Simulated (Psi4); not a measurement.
# CHCl2F (dichlorofluoromethane): B3LYP/6-31G(d) (Cartesian functions)

What is the energy change on altering one bond length of CHCl2F (dichlorofluoromethane) at B3LYP/6-31G* (Cartesian functions)? 

The calculation is run with Psi4 1.11.

2 further runs of the same task are left out: 2 set aside as unsound or not needed.

**Experimental background.**

NIST CCCBDB quotes, for the gas: dipole moment 1.29 D.

The runs below are set against these values where they give the same quantity.

### Step 1. The system as given

The species is CHCl2F (5 atoms), meant as a singlet with charge 0. SMILES: `FC(Cl)Cl`. The shape is that of a PBE0-D4/def2-TZVP optimisation.

Bond lengths: F1–C2 1.340 Å, C2–Cl3 1.759 Å, C2–Cl4 1.759 Å, C2–H5 1.088 Å. Angles: F1–C2–Cl3 109.4°, F1–C2–Cl4 109.4°, Cl3–C2–Cl4 111.6°, F1–C2–H5 109.7°, Cl3–C2–H5 108.4°, Cl4–C2–H5 108.4°.

### Step 2. Energy and forces at B3LYP/6-31G(d) (Cartesian functions)

chcl2f.py

```python
import psi4

psi4.set_memory(1600000000)
psi4.set_num_threads(1)
psi4.set_output_file('chcl2f.out', False)

mol = psi4.geometry("""
F     -0.590600     0.132500     1.230400
C      0.006400     0.099400     0.030700
Cl     1.459900    -0.886800     0.126900
Cl    -1.120400    -0.525200    -1.167100
H      0.294600     1.106400    -0.262500
units angstrom
symmetry c1
no_reorient
no_com
""")

psi4.set_options({
    'puream': False,
    'e_convergence': 1e-09,
    'd_convergence': 1e-08,
    'scf_type': 'pk',
    'dft_radial_points': 99,
    'dft_spherical_points': 590,
})

e, wfn = psi4.gradient('b3lyp/6-31G*', return_wfn=True)
psi4.oeprop(wfn, 'DIPOLE', 'QUADRUPOLE', 'LOWDIN_CHARGES')
print('gradient / Eh bohr^-1')
print(e.np.round(6))
print(f'energy = {wfn.energy():.10f} Eh')
```

On the command line:

```
$ python chcl2f.py
```

chcl2f.out, cut to the lines that bear on the results:

```text
[...]
  Running in c1 symmetry.
[...]
  Nuclear repulsion =  211.954260524294256
[...]
  Multiplicity = 1
[...]
  Nalpha       = 25
  Nbeta        = 25
[...]
    Number of basis functions: 70
[...]
   @RKS iter   1: -1058.88712897156120   -4.71756e-02   4.20140e-03 DIIS/ADIIS
[...]
   @RKS iter  10: -1058.92195376117638   -5.22959e-12   8.92937e-09 DIIS
[...]
    Orbital Energies [Eh]
    ---------------------
    Doubly Occupied:
       1A   -101.567878     2A   -101.567875     3A    -24.737424
       4A    -10.393851     5A     -9.486251     6A     -9.486238
       7A     -7.250390     8A     -7.250364     9A     -7.240057
      10A     -7.240046    11A     -7.239849    12A     -7.239846
      13A     -1.261743    14A     -0.918387    15A     -0.849939
      16A     -0.679740    17A     -0.569117    18A     -0.530385
      19A     -0.522715    20A     -0.411499    21A     -0.407791
      22A     -0.357772    23A     -0.336412    24A     -0.334249
      25A     -0.321459
[...]
  @RKS Final Energy: -1058.92195376117638
   => Energetics <=
    Nuclear Repulsion Energy =            211.9542605242942557
    One-Electron Energy =               -1883.5875321287189763
    Two-Electron Energy =                 671.3616681794140959
    DFT Exchange-Correlation Energy =     -58.6503503361658431
    Empirical Dispersion Energy =           0.0000000000000000
    VV10 Nonlocal Energy =                  0.0000000000000000
    Total Energy =                      -1058.9219537611763826
[...]
  -Total Gradient:
     Atom            X                  Y                   Z
    ------   -----------------  -----------------  -----------------
       1        0.003885898885    -0.000205880997    -0.007804262811
       2       -0.001026632832    -0.010252749883    -0.000821845729
       3       -0.012568099861     0.007356640140    -0.001630509059
       4        0.010111813175     0.004173048490     0.009742162547
       5       -0.000407444093    -0.001075757716     0.000522049914
[...]
 Multipole Moments:
 ------------------------------------------------------------------------------------
     Multipole            Electronic (a.u.)      Nuclear  (a.u.)        Total (a.u.)
 ------------------------------------------------------------------------------------
 L = 1.  Multiply by 2.5417464519 to convert [e a0] to [Debye]
 Dipole X            :         -1.3513182            1.4911829            0.1398646
 Dipole Y            :         40.3780112          -39.8896619            0.4883493
 Dipole Z            :         12.4962450          -12.6386773           -0.1424323
 Magnitude           :                                                    0.5275739
 L = 2.  Multiply by 1.3450342976 to convert [e a0^2] to [Debye ang]
 Quadrupole XX       :       -244.2169428          217.1156745          -27.1012683
 Quadrupole XY       :         44.4850829          -44.2098439            0.2752389
[...]
```

Standard output:

```text
gradient / Eh bohr^-1
[[ 0.003886 -0.000206 -0.007804]
 [-0.001027 -0.010253 -0.000822]
 [-0.012568  0.007357 -0.001631]
 [ 0.010112  0.004173  0.009742]
 [-0.000407 -0.001076  0.000522]]
energy = -1058.9219537612 Eh
```

Run time: 7.2 s. Hardware: 1 thread of AMD EPYC 9R45 (Zen 5), shared host; peak memory 0.73 GiB.

### Step 3. The distorted shape: a single-point energy at B3LYP/6-31G(d) (Cartesian functions)

calc.inp

```
memory 1600 MB

molecule geom {
  F
  C 1 r2
  Cl 2 r3 1 a3
  Cl 2 r4 3 a4 1 d4
  H 2 r5 3 a5 4 d5

  r2 = 2.0107
  r3 = 1.759121
  a3 = 109.44471
  r4 = 1.759127
  a4 = 111.55786
  d4 = -121.26938
  r5 = 1.087692
  a5 = 108.35119
  d5 = -119.19442
  symmetry c1
}

set basis 6-31G*
set puream false
set e_convergence 1e-09
set d_convergence 1e-08
set scf_type pk
set dft_radial_points 99
set dft_spherical_points 590

energy_value, wavefunction = energy("b3lyp", return_wfn=True)
oeprop(wavefunction, "MAYER_INDICES", "MULLIKEN_CHARGES", "LOWDIN_CHARGES", title="B3LYP")
print_variables()
```

On the command line:

```
$ psi4 -n 1 calc.inp calc.out
```

calc.out, cut to the lines that bear on the results:

```text
[...]
  Running in c1 symmetry.
[...]
  Nuclear repulsion =  193.149100758174114
[...]
  Multiplicity = 1
[...]
  Nalpha       = 25
  Nbeta        = 25
[...]
    Number of basis functions: 70
[...]
   @RKS iter   1: -1058.70590550652537   -3.40261e-01   7.32748e-03 DIIS/ADIIS
[...]
   @RKS iter  12: -1058.82328543468520    0.00000e+00   4.84634e-09 DIIS
[...]
  @RKS Final Energy: -1058.82328543468520
   => Energetics <=
    Nuclear Repulsion Energy =            193.1491007581741144
    One-Electron Energy =               -1846.1845934529135320
    Two-Electron Energy =                 652.7243440754530184
    DFT Exchange-Correlation Energy =     -58.5121368153988257
    Empirical Dispersion Energy =           0.0000000000000000
    VV10 Nonlocal Energy =                  0.0000000000000000
    Total Energy =                      -1058.8232854346852037
[...]
 Multipole Moments:
 ------------------------------------------------------------------------------------
     Multipole            Electronic (a.u.)      Nuclear  (a.u.)        Total (a.u.)
 ------------------------------------------------------------------------------------
 L = 1.  Multiply by 2.5417464519 to convert [e a0] to [Debye]
 Dipole X            :          1.0161505           -1.2574500           -0.2412994
 Dipole Y            :         -0.5569966            0.6892667            0.1322701
 Dipole Z            :          0.0330598            1.2239578            1.2570176
 Magnitude           :                                                    1.2867844
[...]
  Mulliken Charges: (a.u.)
   Center  Symbol    Alpha    Beta     Spin     Total
       1     F     4.65762  4.65762  0.00000 -0.31525
       2     C     3.07543  3.07543  0.00000 -0.15085
       3    CL     8.45031  8.45031  0.00000  0.09938
       4    CL     8.45031  8.45031  0.00000  0.09938
       5     H     0.36633  0.36633  0.00000  0.26735
   Total alpha = 25.00000, Total beta = 25.00000, Total charge = -0.00000
  Lowdin Charges: (a.u.)
   Center  Symbol    Alpha    Beta     Spin     Total
       1     F     4.66292  4.66292  0.00000 -0.32585
[...]
```

Wall time 6 s (1 thread of AMD EPYC 9R45 (Zen 5), shared host); peak memory 0.71 GiB.

### Step 4. Outcome

At B3LYP/6-31G* (Cartesian functions):

| quantity | value |
| --- | --- |
| first shape: total energy | -1058.92195 Eh |
| first shape: dipole moment | 1.34 D |
| first shape: HOMO energy | -8.75 eV |
| first shape: LUMO energy | -0.43 eV |
| first shape: HOMO–LUMO gap | 8.31 eV |
| first shape: largest force on an atom | 0.754 eV/Å |
| distorted shape: total energy | -1058.82329 Eh |
| distorted shape: dipole moment | 3.27 D |
| distorted shape: HOMO energy | -8.79 eV |
| distorted shape: LUMO energy | -3.60 eV |
| distorted shape: HOMO–LUMO gap | 5.19 eV |
| energy change with the F1–C2 bond stretched from 1.340 to 2.011 Å | 2.685 eV |

**Reading.** With the F1–C2 bond stretched from 1.340 to 2.011 Å the energy rises by 2.68 eV (259 kJ/mol). The first shape isn't relaxed at this level, so the change isn't measured from a minimum. The largest force (first shape) is 0.75 eV/Å: the shape isn't a stationary point for this species at this level. The measured dipole moment is 1.29 D (NIST CCCBDB); the computed value is 0.05 D (4 %) too high.
